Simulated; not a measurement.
Results of r²SCAN+rVV10 (PAW) for rock-salt RbCl.

Run with plane-wave cutoff 560 eV, 10×10×10 k mesh, Fermi–Dirac smearing 0.01 eV, scalar-relativistic PAW data made under PBE.

Cell (relaxed at this level):

```cif
data_Cl4Rb4
_chemical_formula_sum 'Rb4 Cl4'
_space_group_name_H-M_alt 'Fm-3m'
_space_group_IT_number 225
_space_group_name_Hall '-F 4 2 3'
_cell_length_a 6.54698
_cell_length_b 6.54698
_cell_length_c 6.54698
_cell_angle_alpha 90.000
_cell_angle_beta 90.000
_cell_angle_gamma 90.000
loop_
_atom_site_label
_atom_site_type_symbol
_atom_site_symmetry_multiplicity
_atom_site_Wyckoff_symbol
_atom_site_fract_x
_atom_site_fract_y
_atom_site_fract_z
_atom_site_occupancy
Rb1 Rb 4 a 0.00000 0.00000 0.00000 1
Cl1 Cl 4 b 0.50000 0.50000 0.50000 1
```
(The calculation used a cell of 2 atoms; values per cell refer to that cell.)

Question: Give the computed bulk modulus B0, band gap and pressure derivative B′ of the bulk modulus.

Answer: 
- bulk modulus B0 = 18.5 GPa
- band gap = 5.53 eV
- pressure derivative B′ of the bulk modulus = 5.1

Measured, for comparison: band gap 8.5 eV (temperature not stated, not corrected to a static lattice, our sources range from 8.29 to 8.50; as tabulated in Aguado et al. (1998), arXiv:cond-mat/9809176); bulk modulus 18.7 GPa (4 K, zero-point motion not removed; as tabulated in Doll and Stoll (1998), arXiv:cond-mat/9801031). Computed (rounded) less measured: bulk modulus -1 %.

Spin–orbit coupling is not included.

Static lattice: no zero-point or thermal effects.

The result took very roughly 50 core-seconds.

The program is a first-principles code.
